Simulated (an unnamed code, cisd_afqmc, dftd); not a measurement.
System: PH₂, charge 0, doublet. PH2 (SMILES [PH2], doublet).
B3LYP-D3(BJ)/def2-TZVP minimum from the unnamed code:
```
P
H 1 1.4234
H 1 1.4234 2 91.73
```
Charge 0, spin multiplicity 2.

Property: enthalpy of formation at 298 K (by atomisation, with harmonic B3LYP-D3(BJ) thermal terms and the atoms' measured values of the G2/97 table; no spin-orbit terms), in kcal/mol. Radicals and triplets start from unrestricted determinants; spin-orbit coupling is neglected. Cores are frozen in correlated methods. Rows without X2C or -DK are non-relativistic. The Monte Carlo rows (phaseless AFQMC, CISD trial, step 0.005/hartree) carry one-sigma bars that omit the constraint's bias. Outlying blocks are dropped, and bars are widened where a walk drifts. Over all cases where full CI ran beside it in this data, AFQMC minus full CI had a median of +0.1 mEh and passed +0.4 mEh in a tenth of the cases. CBS(X,Y): correlation extrapolated as X^-3, Hartree-Fock from the larger set (Q,5: extrapolated as (X+1)exp(-9√X)). A bracket is a step between two methods taken in the basis named. Functionals run without relativity, which enters their misses. Double hybrids freeze cores in their MP2 part. 'core' is core correlation in cc-pwCVTZ (1s frozen past Ne), 'X2C' scalar relativity in cc-pVTZ-DK, both at CCSD(T). Full CI freezes restricted core orbitals, also for open shells; the composite that ends in it estimates full CI at the basis-set limit. Where a partner has so few electrons that a lower coupled-cluster level is exact, that level stands in.

Measured: 33.1 kcal/mol, 138.5 kJ/mol (G2/97 table in ASE (Curtiss et al.)).

```json
[
 {"level": "HF/cc-pV(D+d)Z", "program": "unnamed code", "enthalpy of formation at 298 K (kcal/mol)": "80.6", "error against that value": "47.5"},
 {"level": "B2GP-PLYP-D4/def2-TZVPD", "program": "unnamed code + dftd4", "enthalpy of formation at 298 K (kcal/mol)": "34.7", "error against that value": "1.6"},
 {"level": "CCSD/cc-pV(T+d)Z", "program": "unnamed code", "enthalpy of formation at 298 K (kcal/mol)": "38.3", "error against that value": "5.2"},
 {"level": "CCSD(T)/aug-cc-pV(Q+d)Z", "program": "unnamed code", "enthalpy of formation at 298 K (kcal/mol)": "33.3", "error against that value": "0.2"},
 {"level": "CCSDT(Q)/aug-cc-pV(D+d)Z", "program": "unnamed code", "enthalpy of formation at 298 K (kcal/mol)": "44.4", "error against that value": "11.3"},
 {"level": "AFQMC/CISD/cc-pV(D+d)Z", "program": "cisd_afqmc", "enthalpy of formation at 298 K (kcal/mol)": "47.0 ± 0.1", "error against that value": "13.9"},
 {"level": "AFQMC/CISD/cc-pV(T+d)Z", "program": "cisd_afqmc", "enthalpy of formation at 298 K (kcal/mol)": "37.1 ± 0.1", "error against that value": "4.0"},
 {"level": "CCSD(T)/CBS(cc-pV(Q+d)Z,cc-pV(5+d)Z) + [CCSDT(Q) - CCSD(T)]/cc-pV(Q+d)Z + [CCSDTQ - CCSDT(Q)]/cc-pV(D+d)Z + core + X2C", "program": "unnamed code", "enthalpy of formation at 298 K (kcal/mol)": "32.0", "error against that value": "-1.1"},
 {"level": "CCSD(T)/CBS(cc-pV(Q+d)Z,cc-pV(5+d)Z) + [CCSDT(Q) - CCSD(T)]/cc-pV(Q+d)Z + [FCI - CCSDT(Q)]/cc-pV(D+d)Z + core + X2C", "program": "unnamed code", "enthalpy of formation at 298 K (kcal/mol)": "31.9", "error against that value": "-1.2"}
]
```
